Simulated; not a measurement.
CdIn2Te4 (I-4, No. 82) was calculated with LDA (PAW).

Run with plane-wave cutoff 520 eV, 8×8×8 k mesh, Fermi–Dirac smearing 0.01 eV, scalar-relativistic PAW data made under PBE.

Cell (measured lattice):

Space group I-4 (No. 82); a = b = 6.205 Å, c = 12.401 Å, α = β = γ = 90.00°

| atom | site | symmetry | x | y | z |
|---|---|---|---|---|---|
| Cd | 2a | -4.. | 0.0000 | 0.0000 | 0.0000 |
| In | 2b | -4.. | 0.0000 | 0.0000 | 0.5000 |
| In | 2c | -4.. | 0.0000 | 0.5000 | 0.2500 |
| Te | 8g | 1 | 0.2600 | 0.2400 | 0.1300 |
(The calculation used a cell of 7 atoms; values per cell refer to that cell.)

**Question.** What does this level give for the band gap?

**Answer.** 
* **band gap**: 0.99 eV

Measured, for comparison: band gap 1.26 eV (temperature not stated, no zero-point or thermal correction, our sources range from 1.26 to 1.37; as tabulated in Kim et al. (2020), doi:10.1038/s41597-020-00723-8).

Note: cell and atoms aren't relaxed at this level (largest force component 0.43 eV/Å, pressure 2.1 GPa).

Spin–orbit coupling is not included; with these elements it can move the gap by several tenths of an eV or more.

Computed values are for the static lattice.

The result took very roughly 5 core-minutes.

The program is a quantum-chemistry and plane-wave code.
